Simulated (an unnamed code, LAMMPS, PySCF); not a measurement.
**Ladder of methods for the bulk modulus B0 of rock-salt NaI**

Reference value: 17.9 GPa (measured, 4 K, zero-point motion not removed; as tabulated in Doll and Stoll (1998), arXiv:cond-mat/9801031).

| level (code) | value (GPa) | cell (Å³/atom) | difference (%) |
|---|---|---|---|
| ionic model catlow1977 (shell model, LAMMPS) | 18.6 | 32.15 | +3.9 |
| LDA (unnamed code) | 20.8 | 30.66 | +16.2 |
| PBE (unnamed code) | 15.1 | 34.80 | -15.6 |
| PBE+SOC (unnamed code) | 15.0 | 34.85 | -16.2 |
| PBEsol (unnamed code) | 17.0 | 32.82 | -5.0 |
| PBEsol+SOC (unnamed code) | 16.9 | 32.87 | -5.6 |
| r²SCAN (unnamed code) | 17.2 | 33.71 | -3.9 |
| r²SCAN+SOC (unnamed code) | 17.1 | 33.74 | -4.5 |
| HSE06 (unnamed code) | 15.8 | 34.14 | -11.7 |
| PBE0 (unnamed code) | 16.0 | 34.05 | -10.6 |
| Hartree–Fock (unnamed code) | 12.7 | 38.20 | -29 |
| MP2 (PySCF) | 18.9 ± 0.7 | 32.29 | +5.6 |

Leaving aside ionic model catlow1977 (such potentials are often fitted to it): Once the reference is moved by up to 5.3 % (a margin picked here for doubts on the reference and the settings, and for temperature and zero-point motion) and values within 1.7 % count as equal, the nearest can be r²SCAN (-3.9 %), r²SCAN+SOC (-4.5 %), PBEsol (-5.0 %), PBEsol+SOC (-5.6 %) or MP2 (+5.6 %). Farthest off among them: Hartree–Fock (-29 %).

Published values of wave-function and many-body methods: 18.6 GPa (published CCSD(T) increments value, static lattice; Doll and Stoll (1998), arXiv:cond-mat/9801031).

The measured value isn't corrected to a static lattice, so vibrations enter the comparison.  A ± on a computed value is a rough bar: the spread of its extrapolation, a floor set from checks against published values, or a statistical error. Hartree–Fock: the cell is over a tenth larger than the published one, since the method leaves out electron correlation and with it the dispersion attraction between the ions; the too large cell goes with the too low bulk modulus. Each level is taken at its own relaxed cell. Cutoffs and k meshes differ between the levels. The unnamed code's density-functional and Hartree–Fock values are scalar-relativistic unless marked +SOC, with PAW data made under PBE.

Empirical potentials (ionic model catlow1977) are fitted to chosen data: where that held the value shown, agreement is built in, and what lay outside the fit can be far off.

Differences are worked out from the printed values.

The unnamed code is a first-principles code.
